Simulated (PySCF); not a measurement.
# C3H6O2 (glycidol) at BP86/6-31G(d) (spherical functions, max memory mb 1860)

What is the vertical ionisation energy of C3H6O2 (glycidol) at BP86/6-31G* (spherical functions, max memory mb 1860)? Input form: a Python script.

The calculation is run with PySCF 2.14.0.

### Step 1. The system as given

C3H6O2 has 11 atoms, charge 0, and is taken as a singlet. As SMILES, `OCC1CO1`. Geometry: relaxed at PBE0-D4/def2-TZVP.

Bond lengths: O1–C2 1.412 Å, C2–C3 1.498 Å, C3–C4 1.457 Å, C3–O5 1.416 Å, C4–O5 1.420 Å, O1–H6 0.959 Å, C2–H7 1.098 Å, C2–H8 1.099 Å, C3–H9 1.089 Å, C4–H10 1.087 Å, C4–H11 1.087 Å. Some angles: O1–C2–C3 107.7°, C2–C3–C4 121.2°, C2–C3–O5 115.5°, C4–C3–O5 59.2°, C3–C4–O5 59.0°, C3–O5–C4 61.8°, O1–C2–H7 112.1°, O1–C2–H8 111.3°, C3–C2–H7 108.7°, C3–C2–H8 109.1°.

### Step 2. The energy at BP86/6-31G(d) (spherical functions, max memory mb 1860)

Input file input.py:

```python
from pyscf import gto, dft

system = gto.M(
    atom='''
O     -3.342548     0.266073    -1.318840
C     -1.734013    -0.564839     0.640050
C      0.635137     0.978311     0.518919
C      2.854620     0.079746    -0.838471
O      2.732922    -0.028724     1.840215
H     -4.967901    -0.506636    -1.102466
H     -1.233613    -2.569272     0.441440
H     -2.616137    -0.308403     2.501997
H      0.371142     3.008255     0.727545
H      4.197838     1.433357    -1.600409
H      2.772417    -1.737036    -1.794862
''',
    max_memory=1860,
    verbose=4,
    charge=0,
    unit='bohr',
    basis='6-31g*',
)

ks = dft.RKS(system, xc='bp86')
ks.grids.level = 3
ks.conv_tol = 1e-10
ks.kernel()
if not ks.converged:
    ks = ks.newton().run(ks.mo_coeff, ks.mo_occ)

e_final = ks.e_tot
print('E(%s) = %.9f' % ('BP86', e_final))
```

Launch:

```sh
$ OMP_NUM_THREADS=1 python input.py
```

The program printed:

```text
PySCF version 2.14.0

[INPUT] num. atoms = 11
[INPUT] num. electrons = 40
[INPUT] charge = 0
[INPUT] spin (= nelec alpha-beta = 2S) = 0
[INPUT] symmetry False subgroup None
[INPUT] Mole.unit = bohr
[INPUT] Symbol           X                Y                Z      unit          X                Y                Z       unit  Magmom
[INPUT]  1 O     -1.768800228006   0.140799768041  -0.697900072850 AA   -3.342548000000   0.266073000000  -1.318840000000 Bohr   0.0
[INPUT]  2 C     -0.917600163039  -0.298899926639   0.338699873849 AA   -1.734013000000  -0.564839000000   0.640050000000 Bohr   0.0
[INPUT]  3 C      0.336100026212   0.517699886392   0.274600109113 AA    0.635137000000   0.978311000000   0.518919000000 Bohr   0.0
[INPUT]  4 C      1.510599849836   0.042199765862  -0.443699745217 AA    2.854620000000   0.079746000000  -0.838471000000 Bohr   0.0
[INPUT]  5 O      1.446200041622  -0.015200086206   0.973799841193 AA    2.732922000000  -0.028724000000   1.840215000000 Bohr   0.0
[INPUT]  6 H     -2.628899995307  -0.268100225432  -0.583399883014 AA   -4.967901000000  -0.506636000000  -1.102466000000 Bohr   0.0
[INPUT]  7 H     -0.652799886695  -1.359600191055   0.233599987989 AA   -1.233613000000  -2.569272000000   0.441440000000 Bohr   0.0
[INPUT]  8 H     -1.384400081045  -0.163199839379   1.323999794190 AA   -2.616137000000  -0.308403000000   2.501997000000 Bohr   0.0
[INPUT]  9 H      0.196399888415   1.591899990636   0.385000233919 AA    0.371142000000   3.008255000000   0.727545000000 Bohr   0.0
[INPUT] 10 H      2.221400204734   0.758499859513  -0.846899970951 AA    4.197838000000   1.433357000000  -1.600409000000 Bohr   0.0
[INPUT] 11 H      1.467099895567  -0.919199865748  -0.949800067146 AA    2.772417000000  -1.737036000000  -1.794862000000 Bohr   0.0

nuclear repulsion = 181.275739581855
number of shells = 42
number of NR pGTOs = 159
number of NR cGTOs = 82
basis = 6-31g*
ecp = {}

******** <class 'pyscf.dft.rks.RKS'> ********
method = RKS
initial guess = minao
damping factor = 0
level_shift factor = 0
DIIS = <class 'pyscf.scf.diis.CDIIS'>
diis_start_cycle = 1
diis_space = 8
diis_damp = 0
SCF conv_tol = 1e-10
SCF conv_tol_grad = None
SCF max_cycles = 50
direct_scf = True
direct_scf_tol = 1e-13
XC library pyscf.dft.libxc version 7.0.0
    S. Lehtola, C. Steigemann, M. J.T. Oliveira, and M. A.L. Marques.,  SoftwareX 7, 1–5 (2018)
XC functionals = bp86
    A. D. Becke.,  Phys. Rev. A 38, 3098 (1988)
    J. P. Perdew.,  Phys. Rev. B 33, 8822 (1986)
radial grids:
    Treutler-Ahlrichs [JCP 102, 346 (1995); DOI:10.1063/1.469408] (M4) radial grids

becke partition: Becke, JCP 88, 2547 (1988); DOI:10.1063/1.454033
pruning grids: <function nwchem_prune>
grids dens level: 3
symmetrized grids: False
atomic radii adjust function: <function treutler_atomic_radii_adjust>
small_rho_cutoff = 0
Set gradient conv threshold to 1e-05
Initial guess from minao.
tot grids = 129368
init E= -268.854762704675
  HOMO = -0.338401950785983  LUMO = -0.0300522879251499  gap/eV = 8.39062
cycle= 1 E= -268.154654745011  delta_E=  0.7  |g|= 0.863  |ddm|= 3.07
  HOMO = -0.0666906711122865  LUMO = 0.0821944231607419  gap/eV = 4.05137
cycle= 2 E= -267.765729786234  delta_E= 0.389  |g|= 1.65  |ddm|= 2.46
  HOMO = -0.213092939762342  LUMO = 0.0416337783511822  gap/eV = 6.93147
cycle= 3 E= -268.293013095829  delta_E= -0.527  |g|= 0.201  |ddm|= 1.78
  HOMO = -0.215825717066121  LUMO = 0.0337569007007721  gap/eV = 6.79149
cycle= 4 E= -268.30020220324  delta_E= -0.00719  |g|= 0.0879  |ddm|= 0.217
  HOMO = -0.220305070397217  LUMO = 0.0365026520441263  gap/eV = 6.98809
cycle= 5 E= -268.301554849763  delta_E= -0.00135  |g|= 0.0287  |ddm|= 0.0876
  HOMO = -0.217799073174773  LUMO = 0.0370863241703892  gap/eV = 6.93578
cycle= 6 E= -268.301721179472  delta_E= -0.000166  |g|= 0.00653  |ddm|= 0.0308
  HOMO = -0.218398955828974  LUMO = 0.036721569602407  gap/eV = 6.94218
cycle= 7 E= -268.301730301952  delta_E= -9.12e-06  |g|= 0.000873  |ddm|= 0.00589
  HOMO = -0.218444749074967  LUMO = 0.036735552646737  gap/eV = 6.94381
cycle= 8 E= -268.301730463267  delta_E= -1.61e-07  |g|= 0.000444  |ddm|= 0.00117
  HOMO = -0.218456275357918  LUMO = 0.0367182605463294  gap/eV = 6.94365
cycle= 9 E= -268.301730511221  delta_E= -4.8e-08  |g|= 5.09e-05  |ddm|= 0.00043
  HOMO = -0.218458162516154  LUMO = 0.0367142488027978  gap/eV = 6.94359
cycle= 10 E= -268.301730511737  delta_E= -5.15e-10  |g|= 2.08e-05  |ddm|= 6.99e-05
  HOMO = -0.218461413283444  LUMO = 0.0367132421000216  gap/eV = 6.94366
cycle= 11 E= -268.301730511805  delta_E= -6.82e-11  |g|= 1.26e-05  |ddm|= 2.95e-05
  HOMO = -0.2184601520122  LUMO = 0.0367135342939329  gap/eV = 6.94363
cycle= 12 E= -268.301730511843  delta_E= -3.78e-11  |g|= 7.44e-07  |ddm|= 1.23e-05
  HOMO = -0.218460123816012  LUMO = 0.0367135738551347  gap/eV = 6.94363
Extra cycle  E= -268.301730511842  delta_E= 1.14e-13  |g|= 7.41e-07  |ddm|= 1.93e-06
converged SCF energy = -268.301730511842
E(BP86) = -268.301730512
```

Run time: 9.3 s. Hardware: 1 thread of Arm Neoverse V2, shared host; peak memory 0.4 GiB.

### Step 3. The doublet cation, same level

Input file input.py:

```python
from pyscf import gto, dft

system = gto.M(
    atom='''
O   -1.768800   0.140800  -0.697900
C   -0.917600  -0.298900   0.338700
C    0.336100   0.517700   0.274600
C    1.510600   0.042200  -0.443700
O    1.446200  -0.015200   0.973800
H   -2.628900  -0.268100  -0.583400
H   -0.652800  -1.359600   0.233600
H   -1.384400  -0.163200   1.324000
H    0.196400   1.591900   0.385000
H    2.221400   0.758500  -0.846900
H    1.467100  -0.919200  -0.949800
''',
    charge=1,
    spin=1,
    max_memory=1860,
    basis='6-31g*',
    verbose=4,
)

ks = dft.UKS(system, xc='bp86')
ks.conv_tol = 1e-10
ks.grids.level = 3
ks.kernel()
if not ks.converged:
    ks = ks.newton().run(ks.mo_coeff, ks.mo_occ)

e_final = ks.e_tot
print('E(%s) = %.9f' % ('BP86', e_final))
```

Launch:

```sh
$ OMP_NUM_THREADS=1 python input.py
```

The program printed:

```text
PySCF version 2.14.0

[... 143 lines left out ...]
SCF not converged.
SCF energy = -267.95695361773 after 50 cycles  <S^2> = 0.75138015  2S+1 = 2.0013797
[... 19 lines left out ...]
    A. D. Becke.,  Phys. Rev. A 38, 3098 (1988)
    J. P. Perdew.,  Phys. Rev. B 33, 8822 (1986)
radial grids:
    Treutler-Ahlrichs [JCP 102, 346 (1995); DOI:10.1063/1.469408] (M4) radial grids

becke partition: Becke, JCP 88, 2547 (1988); DOI:10.1063/1.454033
pruning grids: <function nwchem_prune>
grids dens level: 3
symmetrized grids: False
atomic radii adjust function: <function treutler_atomic_radii_adjust>
small_rho_cutoff = 0
******** <class 'pyscf.dft.uks.UKS'> Newton solver flags ********
SCF tol = 1e-10
conv_tol_grad = None
max. SCF cycles = 50
direct_scf = True
direct_scf_tol = 1e-13
max_cycle_inner = 12
max_stepsize = 0.05
ah_start_tol = 1e+09
ah_level_shift = 0
ah_conv_tol = 1e-12
ah_lindep = 1e-14
ah_start_cycle = 1
ah_max_cycle = 40
ah_grad_trust_region = 2.5
kf_interval = 4
kf_trust_region = 5
canonicalization = True
Set conv_tol_grad to 1e-05
[... the frontier-level lines of each cycle are left out ...]
Initial guess E= -267.95695361773  |g|= 0.000329254
macro= 0  E= -267.956953684108  delta_E= -6.63781e-08  |g|= 0.000329254  1 KF 3 JK
macro= 1  E= -267.956953684107  delta_E= 1.3074e-12  |g|= 2.75413e-06  1 KF 2 JK
Canonicalize SCF orbitals
macro X = 2  E=-267.956953684107  |g|= 2.75413e-06  total 3 KF 8 JK
converged SCF energy = -267.956953684107  <S^2> = 0.75138034  2S+1 = 2.0013799
E(BP86) = -267.956953684
```

Run time: 56 s. Hardware: 1 thread of Arm Neoverse V2, shared host; peak memory 0.54 GiB.

### Step 4. Results

At BP86/6-31G* (spherical functions, max memory mb 1860):

```
                                          quantity          value
                      singlet C3H6O2: total energy  -268.30173 Eh
                     singlet C3H6O2: dipole moment         1.64 D
                       singlet C3H6O2: HOMO energy       -5.94 eV
                       singlet C3H6O2: LUMO energy        1.00 eV
                     singlet C3H6O2: HOMO–LUMO gap        6.94 eV
                      doublet cation: total energy  -267.95695 Eh
doublet cation: HOMO energy (highest over α and β)      -12.87 eV
 doublet cation: LUMO energy (lowest over α and β)      -12.77 eV
                              doublet cation: ⟨S²⟩          0.751
vertical ionisation energy (to the doublet cation)       9.382 eV
```

The vertical ionisation energy comes to 9.38 eV (216 kcal/mol). The negative HOMO energy of the first species, 5.94 eV, lies 3.44 eV below that difference. Mulliken charges (singlet C3H6O2) run from -0.60 on O1 to +0.40 on H6; they depend strongly on the basis.
